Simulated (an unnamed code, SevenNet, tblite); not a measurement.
**Ladder of methods for the lattice constant a of wurtzite InN**

Reference value: 3.537 Å (measured, room temperature, no zero-point or thermal correction, our sources range from 3.533 to 3.545; as tabulated in Lucero et al. (2012), arXiv:1111.4515).

| level (code) | value (Å) | difference (%) |
|---|---|---|
| GFN2-xTB (tblite) | 3.417 | -3.39 |
| SevenNet-0 | 3.577 | +1.13 |
| LDA (unnamed code) | 3.503 | -0.96 |
| PBE (unnamed code) | 3.580 | +1.22 |
| PBE+SOC (unnamed code) | 3.579 | +1.19 |
| PBEsol (unnamed code) | 3.537 | 0.00 |
| PBE-D3(BJ) (unnamed code) | 3.555 | +0.51 |
| rVV10 (unnamed code) | 3.596 | +1.67 |
| r²SCAN (unnamed code) | 3.547 | +0.28 |
| HSE06 (unnamed code) | 3.538 | +0.03 |
| PBE0 (unnamed code) | 3.536 | -0.03 |
| Hartree–Fock (unnamed code) | 3.545 | +0.23 |

The reference is not for a static lattice or low temperature, so close values are not ranked against it. Off by more than 1.25 %, or 1.75 % on the side where a correction would as a rule narrow the miss (bounds picked here): GFN2-xTB (-3.39 %), rVV10 (+1.67 %).

The reference isn't brought to a static lattice, while the calculations are for one, so the differences are not the levels' errors alone.  GFN2-xTB: the method was fitted mainly to molecules. GFN2-xTB: the run uses a supercell at the zone centre in place of a k mesh. Cutoffs and k meshes differ between the levels. The unnamed code's density-functional and Hartree–Fock values are scalar-relativistic unless marked +SOC, with PAW data made under PBE.

Machine-learned potentials (SevenNet-0) are trained on DFT data: a solid inside that data is no test of them.

Differences are worked out from the printed values.

The unnamed code is an electronic-structure program.
